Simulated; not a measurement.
**AlH3O (singlet): the correlation ladder at distance Al1–O2 = 3.590 Å, cc-pVDZ**

How much of the correlation energy of AlH3O (singlet) does each wave-function method recover here?

Program: an electronic-structure code, Gaussian basis. Level of theory: cc-pVDZ, core rule «outside noble gas», up to 6 orbitals frozen. These are calculated values, not measurements.

Plan: UHF; CCSD(T) on RHF; CCSD(T) on UHF; BCCD(T) on RHF; CISD; CCSDT(Q) on RHF; CCSDT(Q) on UHF; CASSCF and MRCISD+Q, 2 electrons in 2 orbitals; CASSCF and NEVPT2, 2 electrons in 2 orbitals; CASSCF and NEVPT2, 12 electrons in 11 orbitals.

23 further runs of the same task are left out: 2 for a mislabelled method, 10 for a known fault of the program, 7 that didn't finish, 4 set aside as unsound or not needed.

## (1) What is computed

The geometry derives from a PBE0/def2-TZVP stationary point (not a proven minimum). One bond is set to the value named and the two fragments are kept rigid.

5 atoms, charge 0, spin multiplicity 1.

Atoms are counted from 1 here; the program's logs count them from 0.

Bond lengths: Al1–H3 1.581 Å, Al1–H4 1.581 Å, O2–H5 0.944 Å. Angles: H3–Al1–H4 122.6°.

In the tables R marks a restricted determinant and U an unrestricted one; 'valence' is the active space of 12 electrons in 11 orbitals; 'pair' is the active space of 2 electrons in 2 orbitals; energies count from the table's Hartree-Fock row.

## (2) UHF

in.yaml

```yaml
crystal:
  periodic: [false, false, false]
  atoms:
    - {symbol: Al, position_ang: [0.000000, 0.000000, 1.314559]}
    - {symbol: O, position_ang: [0.000000, 0.000000, -2.275441]}
    - {symbol: H, position_ang: [0.000000, 1.386849, 2.074570]}
    - {symbol: H, position_ang: [0.000000, -1.386849, 2.074570]}
    - {symbol: H, position_ang: [0.000000, 0.000000, -3.219666]}
basis:
  gaussian: {orbitals: cc-pVDZ}
magnetization: {spin_polarized: true, initial_magnetization: 0}
hamiltonian: {xc: hf}
output: {orbitals: {seedname: orbitals}}
```

Started as:

```console
dft run in.yaml --threads 1 --pin off --events-out ev --progress --plain --max-ram 2393MiB
```

Standard output:

```text
Functional definition: HF
  name "HF"
  cite "Fock, Z. Phys. 61, 126 (1930) doi:10.1007/BF01340294"
  parent pbe
  exchange = exact_x
  correlation = 0
441 factors; integrals over basis functions are off by at most 1.0e-3 eV
mean field evaluation 1: about -8656.3115 eV, gradient 3.3e1 eV
mean field evaluation 2: about -8656.3290 eV, gradient 3.3e1 eV
mean field evaluation 4: about -8658.8802 eV, gradient 2.1e1 eV
mean field evaluation 8: about -8660.8946 eV, gradient 4.2e-1 eV
mean field evaluation 16: about -8660.9669 eV, gradient 1.9e0 eV
mean field evaluation 32: about -8664.5250 eV, gradient 5.3e-1 eV
mean field evaluation 64: about -8664.3372 eV, gradient 2.5e0 eV
mean field evaluation 96: about -8660.8632 eV, gradient 3.8e-1 eV
mean field evaluation 128: about -8658.6297 eV, gradient 2.0e1 eV
mean field evaluation 160: about -8661.1417 eV, gradient 1.1e1 eV
mean field evaluation 192: about -8664.2496 eV, gradient 4.4e0 eV
mean field evaluation 224: about -8662.9743 eV, gradient 7.0e-1 eV
mean field evaluation 256: about -8655.5380 eV, gradient 2.1e1 eV
mean field evaluation 288: about -8659.4057 eV, gradient 2.3e0 eV
mean field evaluation 320: about -8664.5517 eV, gradient 8.1e-1 eV
mean field evaluation 352: about -8660.9190 eV, gradient 9.7e-5 eV
mean field -8664.55577773 eV, -318.4165517847 hartree, gradient 5.8e-6 eV, S^2 1.007623; 10 other end points of the search recorded, 0 dependent functions left out
reference -8664.55577773 eV, -318.4165517847 hartree; 12, 12 occupied and 35, 35 virtual orbitals, 441 factors
Total energy: -8664.55577773 eV, -318.4165517847 hartree
```

It took 1.6 s on 1 thread of Arm Neoverse V2, shared host.

From the report: ⟨S²⟩ of the determinant 1.008 (pure singlet: 0.00). The determinant is far from a pure spin state, so its energy mixes those of several spin states (harmless only where they are near-degenerate, as at dissociation).

The unrestricted solution breaks the spin symmetry, so the restricted determinant is unstable here.

## (3) CCSD(T) on RHF

Changes to in.yaml since step 2:

```diff
@@ -10,4 +10,3 @@
   gaussian: {orbitals: cc-pVDZ}
-magnetization: {spin_polarized: true, initial_magnetization: 0}
-hamiltonian: {xc: hf}
-output: {orbitals: {seedname: orbitals}}
+magnetization: {spin_polarized: false}
+correlation: {method: ccsd_t, electrons: outside_noble_gas}
```

Launched as before.

Standard output (excerpt; [...] marks lines left out):

```text
Functional definition: HF
  name "HF"
  cite "Fock, Z. Phys. 61, 126 (1930) doi:10.1007/BF01340294"
  parent pbe
[...]
441 factors; integrals over basis functions are off by at most 1.0e-3 eV
[...]
mean field -8660.94789591 eV, -318.2839645735 hartree, gradient 2.5e-6 eV, S^2 0.000000; 8 other end points of the search recorded, 0 dependent functions left out; unrestricted orbitals would lower it
[...]
determinant -8660.94789591 eV, -318.2839645735 hartree, with singles and doubles -8668.39813665 eV, -318.5577558707 hartree
determinant -8660.91898794 eV, -318.2829022251 hartree, with singles and doubles -8668.60502420 eV, -318.5653588479 hartree
determinant -8660.94789591 eV, -318.2839645735 hartree, with singles and doubles -8668.40506000 eV, -318.5580102992 hartree
determinant -8660.91898794 eV, -318.2829022251 hartree, with singles and doubles -8668.89668924 eV, -318.5760773405 hartree
[...]
unrestricted determinant -8664.55577773 eV, -318.4165517846 hartree, S^2 1.0076
6 core orbitals not correlated: weight in the atoms' cores, before any rotation towards them, 1.000 or more for the frozen orbitals, at most 0.000 for the correlated occupied ones
reference -8660.91898794 eV, -318.2829022251 hartree; 6, 6 occupied and 35, 35 virtual orbitals, 441 factors
second order -7.04801421 eV of doubles, -0.00000000 eV of singles
cycle   1  -7.97770275 eV  change   -1.4e-6 eV  update   3.0e-6
perturbative correction -6.63606162 eV, -0.2438707663 hartree
WARN: the results are in doubt because among natural orbitals full CI differs from the method by +1.385 eV
Total energy: -8675.53275230 eV, -318.8199481599 hartree
In doubt: among natural orbitals full CI differs from the method by +1.385 eV
```

It took 3.3 s on 1 thread of Arm Neoverse V2, shared host.

From the report: correlation -14.6138 eV; T1 0.261; largest double amplitude 0.72. Mind the lines of doubt at the end of the log.

## (4) CCSD(T) on UHF

Changes to in.yaml since step 3:

```diff
@@ -10,3 +10,3 @@
   gaussian: {orbitals: cc-pVDZ}
-magnetization: {spin_polarized: false}
+magnetization: {spin_polarized: true, initial_magnetization: 0}
 correlation: {method: ccsd_t, electrons: outside_noble_gas}
```

Launched as before.

Standard output (excerpt; [...] marks lines left out):

```text
Functional definition: HF
  name "HF"
  cite "Fock, Z. Phys. 61, 126 (1930) doi:10.1007/BF01340294"
  parent pbe
[...]
441 factors; integrals over basis functions are off by at most 1.0e-3 eV
[...]
mean field -8664.55577773 eV, -318.4165517847 hartree, gradient 2.2e-10 eV, S^2 1.007623; 20 other end points of the search recorded, 0 dependent functions left out
determinant -8664.55577773 eV, -318.4165517847 hartree, with singles and doubles -8671.05706631 eV, -318.6554697331 hartree
determinant -8664.55336620 eV, -318.4164631627 hartree, with singles and doubles -8671.05577525 eV, -318.6554222879 hartree
determinant -8663.00481799 eV, -318.3595550656 hartree, with singles and doubles -8669.69023012 eV, -318.6052394297 hartree
determinant -8662.98291493 eV, -318.3587501428 hartree, with singles and doubles -8669.65599115 eV, -318.6039811708 hartree
determinant -8660.91898794 eV, -318.2829022251 hartree, with singles and doubles -8668.60810028 eV, -318.5654718916 hartree
determinant -8664.55577773 eV, -318.4165517847 hartree, with singles and doubles -8671.05718621 eV, -318.6554741396 hartree
determinant -8664.55336620 eV, -318.4164631627 hartree, with singles and doubles -8671.05587158 eV, -318.6554258279 hartree
6 core orbitals not correlated: weight in the atoms' cores, before any rotation towards them, 1.000 or more for the frozen orbitals, at most 0.000 for the correlated occupied ones
reference -8664.55577773 eV, -318.4165517847 hartree; 6, 6 occupied and 35, 35 virtual orbitals, 441 factors
second order -5.57727021 eV of doubles, -0.00000000 eV of singles
cycle   1  -6.50141370 eV  change   -5.2e-6 eV  update   3.3e-6
perturbative correction -0.07765125 eV, -0.0028536310 hartree
Total energy: -8671.13484269 eV, -318.6583279624 hartree
```

It took 7.5 s on 1 thread of Arm Neoverse V2, shared host.

From the report: ⟨S²⟩ of the determinant 1.008 (pure singlet: 0.00); correlation -6.5791 eV; T1 0.010; largest double amplitude 0.05. The determinant is far from a pure spin state, so its energy mixes those of several spin states (harmless only where they are near-degenerate, as at dissociation).

## (5) BCCD(T) on RHF

Changes to in.yaml since step 4:

```diff
@@ -10,3 +10,3 @@
   gaussian: {orbitals: cc-pVDZ}
-magnetization: {spin_polarized: true, initial_magnetization: 0}
-correlation: {method: ccsd_t, electrons: outside_noble_gas}
+magnetization: {spin_polarized: false}
+correlation: {method: bccd_t, electrons: outside_noble_gas}
```

Same command.

Standard output (excerpt; [...] marks lines left out):

```text
Functional definition: HF
  name "HF"
  cite "Fock, Z. Phys. 61, 126 (1930) doi:10.1007/BF01340294"
  parent pbe
[...]
441 factors; integrals over basis functions are off by at most 1.0e-3 eV
[...]
mean field -8660.94789591 eV, -318.2839645735 hartree, gradient 2.5e-6 eV, S^2 0.000000; 8 other end points of the search recorded, 0 dependent functions left out; unrestricted orbitals would lower it
[...]
determinant -8660.94789591 eV, -318.2839645735 hartree, with singles and doubles -8668.39813665 eV, -318.5577558707 hartree
determinant -8660.91898794 eV, -318.2829022251 hartree, with singles and doubles -8668.60502420 eV, -318.5653588479 hartree
determinant -8660.94789591 eV, -318.2839645735 hartree, with singles and doubles -8668.40506000 eV, -318.5580102992 hartree
determinant -8660.91898794 eV, -318.2829022251 hartree, with singles and doubles -8668.89668924 eV, -318.5760773405 hartree
[...]
unrestricted determinant -8664.55577773 eV, -318.4165517846 hartree, S^2 1.0076
6 core orbitals not correlated: weight in the atoms' cores, before any rotation towards them, 1.000 or more for the frozen orbitals, at most 0.000 for the correlated occupied ones
reference -8660.91898794 eV, -318.2829022251 hartree; 6, 6 occupied and 35, 35 virtual orbitals, 441 factors
second order -7.04801421 eV of doubles, -0.00000000 eV of singles
cycle   1  26.72129595 eV  change     3.5e1 eV  update    1.5e0
[...]
cycle  41  -8.08921382 eV  change   -6.3e-6 eV  update   4.9e-6
perturbative correction -0.69844778 eV, -0.0256674825 hartree
Total energy: -8669.70664954 eV, -318.6058428323 hartree
```

Wall time 3.7 s (1 thread of Arm Neoverse V2, shared host).

From the report: correlation -8.7877 eV; largest double amplitude 0.45.

## (6) CISD

Changes to in.yaml since step 5:

```diff
@@ -10,3 +10,2 @@
   gaussian: {orbitals: cc-pVDZ}
-magnetization: {spin_polarized: false}
-correlation: {method: bccd_t, electrons: outside_noble_gas}
+correlation: {active_space: {ras: {orbitals: [6, 0, 35], electrons: 12, max_holes: 2, max_particles: 2}, fixed_orbitals: true}}
```

Same command.

Standard output:

```text
Functional definition: HF
  name "HF"
  cite "Fock, Z. Phys. 61, 126 (1930) doi:10.1007/BF01340294"
  parent pbe
  exchange = exact_x
  correlation = 0
441 factors; integrals over basis functions are off by at most 1.0e-3 eV
mean field evaluation 1: about -8656.3313 eV, gradient 4.7e1 eV
mean field evaluation 2: about -8656.3320 eV, gradient 4.7e1 eV
mean field evaluation 4: about -8658.8878 eV, gradient 3.0e1 eV
mean field evaluation 8: about -8660.9194 eV, gradient 2.2e-1 eV
mean field evaluation 16: about -8660.8642 eV, gradient 5.6e0 eV
mean field evaluation 32: about -8660.9479 eV, gradient 1.9e-2 eV
mean field evaluation 64: about -8660.9190 eV, gradient 4.3e-6 eV
mean field evaluation 96: about -8660.8944 eV, gradient 2.3e0 eV
mean field -8660.94789591 eV, -318.2839645735 hartree, gradient 2.5e-6 eV, S^2 0.000000; 7 other end points of the search recorded, 0 dependent functions left out
reference -8660.94789591 eV, -318.2839645735 hartree; 12, 12 occupied and 35, 35 virtual orbitals, 441 factors
state -8668.27636628 eV, -318.5532808922 hartree
Total energy: -8668.27636628 eV, -318.5532808922 hartree
```

Wall time 1.2 s (1 thread of Arm Neoverse V2, shared host).

From the report: 31,407 determinants.

(Part 1 of 2 ends here.)
